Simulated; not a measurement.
**BeTe, first-principles data**

BeTe:
```yaml
crystal:
  lattice:
    - [0.00000, 2.83191, 2.83191]
    - [2.83191, 0.00000, 2.83191]
    - [2.83191, 2.83191, 0.00000]
  atoms:
    - { symbol: Te, position: [0.75000, 0.75000, 0.75000] }
    - { symbol: Be, position: [0.00000, 0.00000, 0.00000] }
```

Space group F-43m (No. 216), zinc blende; conventional cell a = 5.664 Å, b = 5.664 Å, c = 5.664 Å, α = 90.00°, β = 90.00°, γ = 90.00°.

Method: the unnamed program at the PBE level (PAW). The cell and atoms are relaxed at this level. Other levels are named where they apply.

**Cell and energy**

- Volume per atom: 22.71 Å³
- Density: 4.99 g/cm³
- Formation energy from the elements (no fitted shifts): -0.36 eV/atom

**Electronic structure**

* **Band gap**: 2.03 eV (indirect)
* **Valence-band maximum**: at Γ
* **Conduction-band minimum**: at X (3 equivalent valleys)
* **Smallest direct gap on the standard path**: 3.64 eV
* **Electron effective mass**: 0.26, 0.26, 1.9 mₑ (principal values)
* **Electron effective mass with spin–orbit coupling**: 0.26, 0.26, 1.9 mₑ (principal values)
* **Hole effective mass, band 1 of 3 at the edge**: 0.35 along [100], 2.6 along [110], 0.84 along [111] (mₑ)
* **Hole effective mass, band 2 of 3 at the edge**: 0.35 along [100], 0.35 along [110], 0.84 along [111] (mₑ)
* **Hole effective mass, band 3 of 3 at the edge**: 0.20 along [100], 0.13 along [110], 0.12 along [111] (mₑ)
* **Hole effective mass with spin–orbit coupling, band 1 of 2 at the edge**: 0.32 along [100], 0.62 along [110], 0.77 along [111] (mₑ)
* **Hole effective mass with spin–orbit coupling, band 2 of 2 at the edge**: 0.21 along [100], 0.16 along [110], 0.15 along [111] (mₑ)
* **HSE06 gap on the PBE cell**: 2.70 eV
* **Gap with spin–orbit coupling**: 1.74 eV

**Mechanics**

- Bulk modulus (Birch–Murnaghan fit): 56.4 GPa
- Pressure derivative B′: 4.0
- Elastic constants (relaxed ions, GPa): C11 = 96.5, C12 = 36.4, C44 = 49.4
- Mechanical stability: stable (all eigenvalues of C positive)
- Hill bulk and shear moduli: 56.5 and 40.5 GPa
- Young's modulus: 98.0 GPa
- Poisson's ratio: 0.21
- Debye temperature from the elastic constants: 331 K
- Piezoelectric stress constants (proper, relaxed ions, C/m²): e14 = e25 = e36 = 0.23

**Dielectric response**

- Electronic dielectric constant ε∞ (DFPT) = 7.41
- Static dielectric constant ε0 (ions relaxed, cell fixed) = 8.57
- Born charges (a third of the trace) = Te -1.36, Be +1.36 e
- Largest static χ(2) component = 13 pm/V

**Phonons**

* **Highest zone-centre frequency (without LO–TO term)**: 454 cm^-1
* **Zone-centre stability**: no imaginary mode at Γ

**Charges**

- Bader charges: Te -1.47, Be +1.47 e

Measured values beside these (the calculation is for a static lattice, so differences also hold thermal and zero-point effects unless the basis says static lattice):

| quantity | measured | PBE | basis and source |
|---|---|---|---|
| gap (eV) | 2.80 | 2.03 (1.74 with spin–orbit coupling); HSE06 2.70 | temperature not stated; as given in arXiv:1807.05623 |
| a (Å) | 5.626 | 5.664 | temperature not stated; as given in Fabio Bernardini, Maria Peressi, Vincenzo Fiorentini, Physical review. B, Condensed matter (2000), arXiv:cond-mat/0007180 |
| B₀ (GPa) | 67.0 | 56.4 | room temperature; as given in arXiv:2303.01780 |

The cell was relaxed with PBE under the symmetry of its start. Signs of piezoelectric constants follow the polarity of the cell as given. The references are the lowest solids computed at this level, not always the standard phases. Scalar-relativistic: spin–orbit coupling is off unless named, which matters more the heavier the elements.

Potentials: the later of the program's two PAW sets.
